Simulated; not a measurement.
# H2O2 (hydrogen peroxide): wB97X/def2-TZVPP

What is the vertical ionisation energy of H2O2 (hydrogen peroxide) at wB97X/def2-TZVPP? 

The calculation is run with an electronic-structure code.

38 further runs of the same task are left out: 38 set aside as unsound or not needed.

**Experimental background.**

Hydrogen peroxide is a twisted chain in which a single O–O bond joins two hydroxyl groups turned out of a common plane. In the gas the O–O bond is 1.4518 ± 0.0006 Å long and the O–H bond 0.962 ± 0.001 Å, with an H–O–O angle of 100.0 ± 0.1° and a dihedral angle of 113.7 ± 0.2° [2]. These are equilibrium parameters, fitted to the rotational constants of HOOH, HOOD and DOOD after coupled-cluster corrections for vibration [2]. They can be compared directly with a computed minimum, though they are not wholly independent of theory.

The measured rotational constants describe the vibrating molecule. For the ground state of HOOH, A, B and C are 301730.35, 26168.41 and 25158.11 MHz, and for DOOD 165084.51, 23328.73 and 22018.50 MHz, all quoted from earlier work [2]. Vibrational averaging places them below the constants of the static equilibrium structure, so a calculation at the minimum should give larger ones.

The two hydroxyl groups can also tunnel through the trans barrier between mirror-image forms, which splits the ground state. In HOOD, studied by submillimetre and far-infrared spectroscopy in a flowing gas of mixed isotopologues at room temperature, the splitting is 173461.54 ± 0.02 MHz [2], or roughly 6 cm⁻¹. The fit includes interaction between the two sublevels and gives each its own constants: A, B and C are 212836.71, 24848.38 and 23397.99 MHz in the lower, and 212665.34, 24812.97 and 23447.92 MHz in the upper, with fit uncertainties below 0.1 MHz [2]. A static calculation has no such splitting; it appears only when the torsional motion is solved on the potential. It also depends strongly on isotope, and in HOOH is roughly twice as large.

The infrared bands belong to H₂O₂ in ices and are doubtful as frequencies of the free molecule. After electron-irradiated water ice had been warmed to 170 K and most of the water had sublimed, the residue showed the asymmetric bend at 1389 cm⁻¹, the symmetric bend at 1454 cm⁻¹ and their combination at 2848 cm⁻¹ [3]. In the crystalline water ice at 12 K the combination band lay at 2851 ± 2 cm⁻¹ and was about 45 cm⁻¹ wide [3]. Hydrogen bonding stiffens the bends, the asymmetric one most, and so puts them well above their gas-phase positions. H₂¹⁸O₂, formed at 10 K in an ice grown from acetylene, ¹⁸O₂ and hydrogen atoms, absorbed at 832 and 1384 cm⁻¹ in reflection–absorption spectra [1]; the lower band is probably the O–O stretch.

Sources

[1] "Formation of complex molecules in translucent clouds: Acetaldehyde, vinyl alcohol, ketene, and ethanol via nonenergetic processing of C2H2 ice" (2020, arXiv:2002.06971)
[2] "Accidental Interaction in the Torsional Spectrum of Singly Deuterated Hydrogen Peroxide HOOD" (2021, arXiv:2105.09186)
[3] "Formation of Hydrogen, Oxygen, and Hydrogen Peroxide in Electron Irradiated Crystalline Water Ice" (2005, arXiv:astro-ph/0511548)

The runs below aren't set against these values.

## (1) The molecule

The species is H2O2 (4 atoms), meant as a singlet with charge 0. As SMILES, `OO`. The shape is that of a PBE0-D4/def2-TZVP optimisation.

Bond lengths: O1–O2 1.426 Å, O1–H3 0.965 Å, O2–H4 0.965 Å. Angles: O1–O2–H4 101.1°, O2–O1–H3 101.1°.

## (2) The energy at wB97X/def2-TZVPP

job.yaml

```yaml
crystal:
  periodic: [false, false, false]
  atoms:
    - symbol: O
      position_ang: [-0.486800, -0.581100, 0.030600]
    - symbol: O
      position_ang: [0.048300, 0.728400, 0.206900]
    - symbol: H
      position_ang: [0.186400, -1.117000, 0.467400]
    - symbol: H
      position_ang: [0.252100, 0.969800, -0.704900]
basis:
  gaussian:
    orbitals: def2-TZVPP
hamiltonian:
  xc: {name: wB97X}
accuracy: high
output: {orbitals: {seedname: orbitals}}
```

Started as:

```bash
$ dft run job.yaml --threads 1 --pin off --max-ram 3480MiB --events-out events.jsonl --progress --plain --runs-dir runs
```

Standard output:

```text
Warning: RAYON_NUM_THREADS=1 ignored (pool sized by the plan → 1); use --threads N
Functional definition: wB97X
  name "wB97X"
  parameter omega = 0.3/bohr
  parameter cx = 0.157706
  parameter cx1 = 0.726479
  parameter cx2 = 1.04760
  parameter cx3 = -5.70635
  parameter cx4 = 13.2794
  parameter css1 = -4.33879
  parameter css2 = 18.2308
  parameter css3 = -31.7430
  parameter css4 = 17.2901
  parameter cos1 = 2.37031
  parameter cos2 = -11.3995
  parameter cos3 = 6.58405
  parameter cos4 = -3.78132
  exchange = spin_sum(e_x_unif_sr(omega)*poly(b97_u_x, 1 - cx, cx1, cx2, cx3, cx4)) + cx*exact_x_sr(omega)
      + exact_x_lr(omega)
  correlation = spin_sum(e_c_pw_same_spin*poly(b97_u_same, 1, css1, css2, css3, css4))
      + integral(e_c_pw_opposite_spin*poly(b97_u_opposite, 1, cos1, cos2, cos3, cos4))
1537 factors; integrals over basis functions are off by at most 3.6e-9 eV
199 factors; integrals over basis functions are off by at most 2.1e-9 eV
mean field evaluation 1: about -4122.7606 eV, gradient 3.4e1 eV
mean field evaluation 2: about -4123.6305 eV, gradient 2.7e1 eV
mean field evaluation 4: about -4124.6557 eV, gradient 4.3e-1 eV
mean field evaluation 8: about -4124.6560 eV, gradient 1.0e-2 eV
mean field evaluation 16: about -4124.6560 eV, gradient 1.3e-5 eV
mean field -4124.65603010 eV, -151.5783133137 hartree, gradient 3.0e-8 eV, S^2 0.000000; 0 other end points of the search recorded, 0 dependent functions left out
reference -4124.65602819 eV, -151.5783132439 hartree; 9, 9 occupied and 81, 81 virtual orbitals, 1537 factors
Total energy: -4124.65602819 eV, -151.5783132439 hartree
```

It took 8.4 s on 1 thread of Arm Neoverse V2, shared host; peak memory 0.27 GiB.

## (3) The doublet cation

input.yaml

```yaml
crystal:
  periodic: [false, false, false]
  atoms:
    - {symbol: O, position_ang: [-0.486800, -0.581100, 0.030600]}
    - {symbol: O, position_ang: [0.048300, 0.728400, 0.206900]}
    - {symbol: H, position_ang: [0.186400, -1.117000, 0.467400]}
    - {symbol: H, position_ang: [0.252100, 0.969800, -0.704900]}
basis:
  gaussian: {orbitals: def2-TZVPP}
total_charge: 1
magnetization: {spin_polarized: true, initial_magnetization: 1}
hamiltonian: {xc: {name: wB97X}}
accuracy: high
output: {orbitals: {seedname: orbitals}}
```

Started as:

```bash
$ dft run input.yaml --threads 1 --pin off --max-ram 3480MiB --events-out events.jsonl --progress --plain --runs-dir runs
```

Standard output, cut to the lines that bear on the results:

```text
Warning: RAYON_NUM_THREADS=1 ignored (pool sized by the plan → 1); use --threads N
Functional definition: wB97X
  name "wB97X"
[...]
      + exact_x_lr(omega)
[...]
      + integral(e_c_pw_opposite_spin*poly(b97_u_opposite, 1, cos1, cos2, cos3, cos4))
1537 factors; integrals over basis functions are off by at most 3.6e-9 eV
199 factors; integrals over basis functions are off by at most 2.1e-9 eV
[...]
mean field -4113.12276898 eV, -151.1544737851 hartree, gradient 3.7e-8 eV, S^2 0.754056; 2 other end points of the search recorded, 0 dependent functions left out
reference -4113.12276737 eV, -151.1544737260 hartree; 9, 8 occupied and 81, 82 virtual orbitals, 1537 factors
Total energy: -4113.12276737 eV, -151.1544737260 hartree
```

It took 27 s on 1 thread of Arm Neoverse V2, shared host; peak memory 0.41 GiB.

## (4) Outcome

At wB97X/def2-TZVPP:

```
                                          quantity          value
                        singlet H2O2: total energy  -151.57831 Eh
                         singlet H2O2: HOMO energy      -10.75 eV
                         singlet H2O2: LUMO energy        3.10 eV
                       singlet H2O2: HOMO–LUMO gap       13.84 eV
                      doublet cation: total energy  -151.15447 Eh
doublet cation: HOMO energy (highest over α and β)      -21.56 eV
 doublet cation: LUMO energy (lowest over α and β)      -12.37 eV
                              doublet cation: ⟨S²⟩          0.754
vertical ionisation energy (to the doublet cation)      11.533 eV
```

In words: The vertical ionisation energy comes to 11.53 eV (266 kcal/mol). −ε(HOMO) before ionisation, 10.75 eV, is 0.79 eV below this ionisation energy.
